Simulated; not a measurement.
# SiNS (doublet): PBE, r2SCAN, PBE0, B3LYP, wB97X-V over vertical spin and charge gaps and displaced geometries, cc-pVDZ

How well do these functionals follow the top wave-function level for SiNS (doublet) over vertical spin and charge gaps and displaced geometries?

Program: an electronic-structure code, Gaussian basis. Level of theory: cc-pVDZ, all electrons in the functionals. These are calculated values, not measurements.

To be run: PBE, r2SCAN, PBE0, B3LYP, wB97X-V, at charge 0, doublet; charge 0, quartet; charge 1, singlet; charge 1, triplet; displaced geometry v1; displaced geometry v2 (not every functional at every point).

28 further runs of the same task are left out: 17 that didn't finish, 11 set aside as unsound or not needed.

### 1 What is computed

The geometry is a PBE0/def2-TZVP stationary point (not a proven minimum).

3 atoms, charge 0, spin multiplicity 2.

Atoms are counted from 1 here; the program's logs count them from 0.

Bond lengths: S1–N2 1.575 Å, N2–Si3 1.592 Å. Angles: S1–N2–Si3 180.0°.

No dispersion term is added; wB97X-V holds VV10 nonlocal correlation. B3LYP takes the VWN-RPA correlation.

The geometry shown and the zero of energy belong to the point charge 0, doublet. The yardstick, RCCSDT(Q), and other wave-function levels (R restricted, U unrestricted, valence and pair active spaces) come from earlier runs.

### 2 PBE, charge 0, doublet

Contents of in.yaml:

```yaml
crystal:
  periodic: [false, false, false]
  atoms:
    - {symbol: S, position_ang: [0.000000, 0.000000, -1.580500]}
    - {symbol: N, position_ang: [0.000000, 0.000000, -0.005800]}
    - {symbol: Si, position_ang: [0.000000, 0.000000, 1.586300]}
basis:
  gaussian: {orbitals: cc-pVDZ}
magnetization: {spin_polarized: true, initial_magnetization: 1}
hamiltonian: {xc: {name: PBE}}
output: {orbitals: {seedname: orbitals}}
```

Run with:

```sh
$ dft run in.yaml --threads 1 --pin off --events-out ev --progress --plain --max-ram 2393MiB
```

The program printed (excerpt; [...] marks lines left out):

```text
Functional definition: PBE
  name "PBE"
  cite "Perdew, Burke & Ernzerhof, Phys. Rev. Lett. 77, 3865 (1996) doi:10.1103/PhysRevLett.77.3865"
  parent pbe
[...]
515 factors; integrals over basis functions are off by at most 1.2e-3 eV
[...]
mean field -20191.13483962 eV, -742.0105193133 hartree, gradient 6.5e-5 eV, S^2 0.752866; 4 other end points of the search recorded, 0 dependent functions left out
reference -20191.13486746 eV, -742.0105203364 hartree; 19, 18 occupied and 31, 32 virtual orbitals, 515 factors
Total energy: -20191.13486746 eV, -742.0105203364 hartree
```

It took 13 s on 1 thread of AMD EPYC, shared host.

From the report: ⟨S²⟩ of the determinant 0.753 (pure doublet: 0.75).

### 3 PBE, charge 0, quartet

in.yaml: that of step 2 with these lines changed.

```diff
@@ -8,3 +8,3 @@
   gaussian: {orbitals: cc-pVDZ}
-magnetization: {spin_polarized: true, initial_magnetization: 1}
+magnetization: {spin_polarized: true, initial_magnetization: 3}
 hamiltonian: {xc: {name: PBE}}
```

Launched as before.

The program printed (excerpt; [...] marks lines left out):

```text
Functional definition: PBE
  name "PBE"
  cite "Perdew, Burke & Ernzerhof, Phys. Rev. Lett. 77, 3865 (1996) doi:10.1103/PhysRevLett.77.3865"
  parent pbe
[...]
515 factors; integrals over basis functions are off by at most 1.2e-3 eV
[...]
mean field -20188.63329526 eV, -741.9185892536 hartree, gradient 3.0e-5 eV, S^2 3.757656; 8 other end points of the search recorded, 0 dependent functions left out
reference -20188.63332345 eV, -741.9185902895 hartree; 20, 17 occupied and 30, 33 virtual orbitals, 515 factors
Total energy: -20188.63332345 eV, -741.9185902895 hartree
```

Wall time 15 s (1 thread of AMD EPYC, shared host).

From the report: ⟨S²⟩ of the determinant 3.758 (pure quartet: 3.75).

From charge 0, doublet: +241.4 kJ/mol.

### 4 PBE, charge 1, singlet

in.yaml: that of step 3 with these lines changed.

```diff
@@ -8,3 +8,4 @@
   gaussian: {orbitals: cc-pVDZ}
-magnetization: {spin_polarized: true, initial_magnetization: 3}
+total_charge: 1
+magnetization: {spin_polarized: true, initial_magnetization: 0}
 hamiltonian: {xc: {name: PBE}}
```

Launched as before.

The program printed (excerpt; [...] marks lines left out):

```text
Functional definition: PBE
  name "PBE"
  cite "Perdew, Burke & Ernzerhof, Phys. Rev. Lett. 77, 3865 (1996) doi:10.1103/PhysRevLett.77.3865"
  parent pbe
[...]
515 factors; integrals over basis functions are off by at most 1.2e-3 eV
[...]
mean field -20182.83649411 eV, -741.7055607407 hartree, gradient 4.8e-5 eV, S^2 1.003692; 10 other end points of the search recorded, 0 dependent functions left out
reference -20182.83652270 eV, -741.7055617912 hartree; 18, 18 occupied and 32, 32 virtual orbitals, 515 factors
Total energy: -20182.83652270 eV, -741.7055617912 hartree
```

Run time: 28 s. Hardware: 1 thread of AMD EPYC, shared host.

From the report: ⟨S²⟩ of the determinant 1.004 (pure singlet: 0.00). The determinant is far from a pure spin state, so its energy mixes those of several spin states (harmless only where they are near-degenerate, as at dissociation).

From charge 0, doublet: +800.7 kJ/mol.

### 5 PBE, charge 1, triplet

in.yaml: that of step 4 with these lines changed.

```diff
@@ -9,3 +9,3 @@
 total_charge: 1
-magnetization: {spin_polarized: true, initial_magnetization: 0}
+magnetization: {spin_polarized: true, initial_magnetization: 2}
 hamiltonian: {xc: {name: PBE}}
```

The command is unchanged.

The program printed (excerpt; [...] marks lines left out):

```text
Functional definition: PBE
  name "PBE"
  cite "Perdew, Burke & Ernzerhof, Phys. Rev. Lett. 77, 3865 (1996) doi:10.1103/PhysRevLett.77.3865"
  parent pbe
[...]
515 factors; integrals over basis functions are off by at most 1.2e-3 eV
[...]
mean field -20183.07107463 eV, -741.7141814156 hartree, gradient 3.5e-5 eV, S^2 2.004109; 0 other end points of the search recorded, 0 dependent functions left out
reference -20183.07110392 eV, -741.7141824919 hartree; 19, 17 occupied and 31, 33 virtual orbitals, 515 factors
Total energy: -20183.07110392 eV, -741.7141824919 hartree
```

Wall time 4 s (1 thread of AMD EPYC, shared host).

From the report: ⟨S²⟩ of the determinant 2.004 (pure triplet: 2.00).

From charge 0, doublet: +778.0 kJ/mol.

### 6 PBE, displaced geometry v1

Contents of in.yaml:

```yaml
crystal:
  periodic: [false, false, false]
  atoms:
    - {symbol: S, position_ang: [-0.015433, -0.009008, -1.558860]}
    - {symbol: N, position_ang: [-0.016266, -0.025151, 0.004687]}
    - {symbol: Si, position_ang: [0.031698, 0.034159, 1.554173]}
basis:
  gaussian: {orbitals: cc-pVDZ}
magnetization: {spin_polarized: true, initial_magnetization: 1}
hamiltonian: {xc: {name: PBE}}
output: {orbitals: {seedname: orbitals}}
```

The command is unchanged.

The program printed (excerpt; [...] marks lines left out):

```text
Functional definition: PBE
  name "PBE"
  cite "Perdew, Burke & Ernzerhof, Phys. Rev. Lett. 77, 3865 (1996) doi:10.1103/PhysRevLett.77.3865"
  parent pbe
[...]
515 factors; integrals over basis functions are off by at most 1.1e-3 eV
[...]
mean field -20190.98105440 eV, -742.0048678108 hartree, gradient 6.3e-6 eV, S^2 0.752802; 7 other end points of the search recorded, 0 dependent functions left out
reference -20190.98108215 eV, -742.0048688305 hartree; 19, 18 occupied and 31, 32 virtual orbitals, 515 factors
Total energy: -20190.98108215 eV, -742.0048688305 hartree
```

Wall time 35 s (1 thread of AMD EPYC, shared host).

From the report: ⟨S²⟩ of the determinant 0.753 (pure doublet: 0.75).

From charge 0, doublet: +14.8 kJ/mol.

### 7 PBE, displaced geometry v2

Contents of in.yaml:

```yaml
crystal:
  periodic: [false, false, false]
  atoms:
    - {symbol: S, position_ang: [0.084376, 0.005225, -1.585502]}
    - {symbol: N, position_ang: [-0.080498, 0.013599, 0.000791]}
    - {symbol: Si, position_ang: [-0.003878, -0.018825, 1.584711]}
basis:
  gaussian: {orbitals: cc-pVDZ}
magnetization: {spin_polarized: true, initial_magnetization: 1}
hamiltonian: {xc: {name: PBE}}
output: {orbitals: {seedname: orbitals}}
```

The command is unchanged.

The program printed (excerpt; [...] marks lines left out):

```text
Functional definition: PBE
  name "PBE"
  cite "Perdew, Burke & Ernzerhof, Phys. Rev. Lett. 77, 3865 (1996) doi:10.1103/PhysRevLett.77.3865"
  parent pbe
[...]
515 factors; integrals over basis functions are off by at most 1.2e-3 eV
[...]
mean field -20191.12100958 eV, -742.0100110685 hartree, gradient 5.9e-6 eV, S^2 0.752908; 8 other end points of the search recorded, 0 dependent functions left out
reference -20191.12103766 eV, -742.0100121004 hartree; 19, 18 occupied and 31, 32 virtual orbitals, 515 factors
Total energy: -20191.12103766 eV, -742.0100121004 hartree
```

Run time: 18 s. Hardware: 1 thread of AMD EPYC, shared host.

From the report: ⟨S²⟩ of the determinant 0.753 (pure doublet: 0.75).

From charge 0, doublet: +1.3 kJ/mol.

### 8 r2SCAN, charge 0, doublet

Contents of in.yaml:

```yaml
crystal:
  periodic: [false, false, false]
  atoms:
    - {symbol: S, position_ang: [0.000000, 0.000000, -1.580500]}
    - {symbol: N, position_ang: [0.000000, 0.000000, -0.005800]}
    - {symbol: Si, position_ang: [0.000000, 0.000000, 1.586300]}
basis:
  gaussian: {orbitals: cc-pVDZ}
magnetization: {spin_polarized: true, initial_magnetization: 1}
hamiltonian: {xc: {name: r2SCAN}}
output: {forces: true}
```

Launched as before.

The program printed:

```text
Functional definition: r2SCAN
  name "r2SCAN"
  cite "Furness, Kaplan, Ning, Perdew & Sun, J. Phys. Chem. Lett. 11, 8208 (2020) doi:10.1021/acs.jpclett.0c02405"
  cite "Furness, Kaplan, Ning, Perdew & Sun, J. Phys. Chem. Lett. 11, 9248 (2020) doi:10.1021/acs.jpclett.0c03077"
  parent r2scan
  parameter k0 = 0.174
  parameter k1 = 0.065
  parameter a1 = 4.9479
  exchange = r2scan_x(k0 = k0, k1 = k1, a1 = a1)
  correlation = r2scan_c
515 factors; integrals over basis functions are off by at most 1.2e-3 eV
mean field evaluation 1: about -20191.7089 eV, gradient 4.1e1 eV
mean field evaluation 2: about -20131.7080 eV, gradient 9.7e1 eV
mean field evaluation 4: about -20196.0263 eV, gradient 1.9e1 eV
mean field evaluation 8: about -20198.9990 eV, gradient 2.1e-1 eV
mean field evaluation 16: about -20198.9993 eV, gradient 1.5e-4 eV
mean field evaluation 32: about -20198.7297 eV, gradient 2.7e0 eV
mean field -20198.99931023 eV, -742.2995332775 hartree, gradient 3.7e-5 eV, S^2 0.758219; 3 other end points of the search recorded, 0 dependent functions left out
the calculation of the forces begins
reference -20198.99931857 eV, -742.2995335840 hartree; 19, 18 occupied and 31, 32 virtual orbitals, 515 factors
Total energy: -20198.99931857 eV, -742.2995335840 hartree
Atom 0 at     0.000000     0.000000    -1.580500 Å, force     0.000000     0.000000    -0.995480 eV/Å
Atom 1 at     0.000000     0.000000    -0.005800 Å, force    -0.000000    -0.000000    -0.584179 eV/Å
Atom 2 at     0.000000     0.000000     1.586300 Å, force     0.000000     0.000000     1.579659 eV/Å
Dipole moment:     0.000000     0.000000     0.178261 e Å
```

Wall time 19 s (1 thread of AMD EPYC, shared host).

From the report: ⟨S²⟩ of the determinant 0.758 (pure doublet: 0.75).

### 9 r2SCAN, charge 0, quartet

in.yaml: that of step 8 with these lines changed.

```diff
@@ -8,4 +8,3 @@
   gaussian: {orbitals: cc-pVDZ}
-magnetization: {spin_polarized: true, initial_magnetization: 1}
+magnetization: {spin_polarized: true, initial_magnetization: 3}
 hamiltonian: {xc: {name: r2SCAN}}
-output: {forces: true}
```

Same command.

The program printed (excerpt; [...] marks lines left out):

```text
Functional definition: r2SCAN
  name "r2SCAN"
  cite "Furness, Kaplan, Ning, Perdew & Sun, J. Phys. Chem. Lett. 11, 8208 (2020) doi:10.1021/acs.jpclett.0c02405"
  cite "Furness, Kaplan, Ning, Perdew & Sun, J. Phys. Chem. Lett. 11, 9248 (2020) doi:10.1021/acs.jpclett.0c03077"
  parent r2scan
[...]
515 factors; integrals over basis functions are off by at most 1.2e-3 eV
[...]
mean field -20196.59434141 eV, -742.2111523037 hartree, gradient 3.4e-5 eV, S^2 3.767219; 9 other end points of the search recorded, 0 dependent functions left out
reference -20196.59434998 eV, -742.2111526185 hartree; 20, 17 occupied and 30, 33 virtual orbitals, 515 factors
Total energy: -20196.59434998 eV, -742.2111526185 hartree
```

Wall time 29 s (1 thread of AMD EPYC, shared host).

From the report: ⟨S²⟩ of the determinant 3.767 (pure quartet: 3.75).

From charge 0, doublet: +232.0 kJ/mol.

### 10 r2SCAN, charge 1, singlet

in.yaml: that of step 9 with these lines changed.

```diff
@@ -8,3 +8,5 @@
   gaussian: {orbitals: cc-pVDZ}
-magnetization: {spin_polarized: true, initial_magnetization: 3}
+total_charge: 1
+magnetization: {spin_polarized: true, initial_magnetization: 0}
 hamiltonian: {xc: {name: r2SCAN}}
+output: {forces: true}
```

Same command.

The program printed:

```text
Functional definition: r2SCAN
  name "r2SCAN"
  cite "Furness, Kaplan, Ning, Perdew & Sun, J. Phys. Chem. Lett. 11, 8208 (2020) doi:10.1021/acs.jpclett.0c02405"
  cite "Furness, Kaplan, Ning, Perdew & Sun, J. Phys. Chem. Lett. 11, 9248 (2020) doi:10.1021/acs.jpclett.0c03077"
  parent r2scan
  parameter k0 = 0.174
  parameter k1 = 0.065
  parameter a1 = 4.9479
  exchange = r2scan_x(k0 = k0, k1 = k1, a1 = a1)
  correlation = r2scan_c
515 factors; integrals over basis functions are off by at most 1.2e-3 eV
mean field evaluation 1: about -20170.3487 eV, gradient 6.6e1 eV
mean field evaluation 2: about -20083.5425 eV, gradient 1.2e2 eV
mean field evaluation 4: about -20187.5914 eV, gradient 1.7e1 eV
mean field evaluation 8: about -20189.6858 eV, gradient 2.4e0 eV
mean field evaluation 16: about -20189.7289 eV, gradient 2.9e-2 eV
mean field evaluation 32: about -20190.1084 eV, gradient 2.8e0 eV
mean field evaluation 64: about -20189.5968 eV, gradient 4.3e0 eV
mean field evaluation 96: about -20189.6038 eV, gradient 3.8e0 eV
mean field -20190.60577585 eV, -741.9910765784 hartree, gradient 5.2e-5 eV, S^2 1.008130; 10 other end points of the search recorded, 0 dependent functions left out
the calculation of the forces begins
reference -20190.60578476 eV, -741.9910769059 hartree; 18, 18 occupied and 32, 32 virtual orbitals, 515 factors
Total energy: -20190.60578476 eV, -741.9910769059 hartree
Atom 0 at     0.000000     0.000000    -1.580500 Å, force     0.000000     0.000000     0.978751 eV/Å
Atom 1 at     0.000000     0.000000    -0.005800 Å, force    -0.000000    -0.000000    -4.413183 eV/Å
Atom 2 at     0.000000     0.000000     1.586300 Å, force     0.000000     0.000000     3.434432 eV/Å
Dipole moment:     0.000000     0.000000     0.256737 e Å
```

Wall time 51 s (1 thread of AMD EPYC, shared host).

From the report: ⟨S²⟩ of the determinant 1.008 (pure singlet: 0.00). The determinant is far from a pure spin state, so its energy mixes those of several spin states (harmless only where they are near-degenerate, as at dissociation).

From charge 0, doublet: +809.9 kJ/mol.

### 11 r2SCAN, charge 1, triplet

in.yaml: that of step 10 with these lines changed.

```diff
@@ -9,3 +9,3 @@
 total_charge: 1
-magnetization: {spin_polarized: true, initial_magnetization: 0}
+magnetization: {spin_polarized: true, initial_magnetization: 2}
 hamiltonian: {xc: {name: r2SCAN}}
```

The command is unchanged.

The program printed:

```text
Functional definition: r2SCAN
  name "r2SCAN"
  cite "Furness, Kaplan, Ning, Perdew & Sun, J. Phys. Chem. Lett. 11, 8208 (2020) doi:10.1021/acs.jpclett.0c02405"
  cite "Furness, Kaplan, Ning, Perdew & Sun, J. Phys. Chem. Lett. 11, 9248 (2020) doi:10.1021/acs.jpclett.0c03077"
  parent r2scan
  parameter k0 = 0.174
  parameter k1 = 0.065
  parameter a1 = 4.9479
  exchange = r2scan_x(k0 = k0, k1 = k1, a1 = a1)
  correlation = r2scan_c
515 factors; integrals over basis functions are off by at most 1.2e-3 eV
mean field evaluation 1: about -20172.1812 eV, gradient 6.6e1 eV
mean field evaluation 2: about -20086.2341 eV, gradient 1.1e2 eV
mean field evaluation 4: about -20188.9588 eV, gradient 1.6e1 eV
mean field evaluation 8: about -20190.8880 eV, gradient 3.4e-1 eV
mean field evaluation 16: about -20190.8886 eV, gradient 3.0e-5 eV
mean field -20190.88860577 eV, -742.0014703864 hartree, gradient 3.0e-5 eV, S^2 2.009034; 0 other end points of the search recorded, 0 dependent functions left out
the calculation of the forces begins
reference -20190.88861482 eV, -742.0014707187 hartree; 19, 17 occupied and 31, 33 virtual orbitals, 515 factors
Total energy: -20190.88861482 eV, -742.0014707187 hartree
Atom 0 at     0.000000     0.000000    -1.580500 Å, force     0.000000     0.000000     0.870200 eV/Å
Atom 1 at     0.000000     0.000000    -0.005800 Å, force    -0.000000    -0.000000    -4.119367 eV/Å
Atom 2 at     0.000000     0.000000     1.586300 Å, force     0.000000     0.000000     3.249167 eV/Å
Dipole moment:     0.000000     0.000000     0.261776 e Å
```

It took 9 s on 1 thread of AMD EPYC, shared host.

From the report: ⟨S²⟩ of the determinant 2.009 (pure triplet: 2.00).

From charge 0, doublet: +782.6 kJ/mol.

[end of part 1 of 3]
